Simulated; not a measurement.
# Computed properties of Mo

Mo:
Space group Im-3m (No. 229); a = b = c = 3.129 Å, α = β = γ = 90.00°

```
atom  site  symmetry       x       y       z
----  ----  --------  ------  ------  ------
Mo      2a      m-3m  0.0000  0.0000  0.0000
```
(The calculation used a cell of 1 atom; values per cell refer to that cell.)

Space group Im-3m (No. 229), bcc (W type); conventional cell a = b = c = 3.1294 Å, α = β = γ = 90.00°.

Method: PBEsol in a plane-wave PAW code. Geometry: relaxed at this level of theory. Other levels are named where they apply.

Cell and energy:

| Item | Result |
|---|---|
| Volume per atom | 15.32 Å³ |
| Density | 10.40 g/cm³ |

Electronic structure:

| Property | Result |
|---|---|
| Electronic character | metallic (no gap) |
| Density of states at the Fermi level | 0.59 states/eV per atom (mean over ±0.08 eV) |
| Gap with spin–orbit coupling | none (metallic) |

Mechanics:

| Item | Result |
|---|---|
| Bulk modulus (Birch–Murnaghan fit) | 281 GPa |
| Pressure derivative B′ | 4.3 |
| Elastic constants (relaxed ions, GPa) | C11 = 496, C12 = 173, C44 = 107 |
| Mechanical stability | stable (all eigenvalues of C positive) |
| Hill bulk and shear moduli | 280 and 127 GPa |
| Young's modulus | 330 GPa |
| Poisson's ratio | 0.30 |
| Debye temperature from the elastic constants | 467 K |

Measured values beside these (the calculation is for a static lattice, so differences also hold thermal and zero-point effects unless the basis says static lattice):

| quantity | measured | PBEsol | basis and source |
|---|---|---|---|
| a (Å) | 3.141 | 3.129 | static lattice; 0 K; static lattice: zero-point anharmonic expansion removed; as given in Daniel Mejia-Rodriguez, S. B. Trickey, Physical review. B. (2018), arXiv:1807.09216 |
| B₀ (GPa) | 265 | 281 | static lattice; 0 K; zero-point energy and finite temperature contributions removed; as given in Vázquez-Parga, Fernández-Martínez, Viñes, J. Chem. Theory Comput. (2023), doi:10.1021/acs.jctc.3c00612 |
| C11 (GPa) | 478 | 496 | 0 K or low temperature; 0 K; as given in X. Gong, A. Dal Corso, The Journal of Chemical Physics (2024), arXiv:2406.16634 |
| C12 (GPa) | 160 | 173 | 0 K or low temperature; 0 K; as given in X. Gong, A. Dal Corso, The Journal of Chemical Physics (2024), arXiv:2406.16634 |
| C44 (GPa) | 112 | 107 | 0 K or low temperature; 0 K; as given in X. Gong, A. Dal Corso, The Journal of Chemical Physics (2024), arXiv:2406.16634 |

The cell was relaxed with PBEsol under the symmetry of its start. No spin polarisation was allowed. As this level gives no gap, shear constants depend on the k-mesh and smearing (Fermi–Dirac, 0.1 eV here). Spin–orbit coupling is left out wherever it is not named.

Potentials: the earlier of the program's two PAW sets. The files were generated under PBE; for other functionals the program regenerates the frozen cores, and for LDA and PBEsol the local potential too.
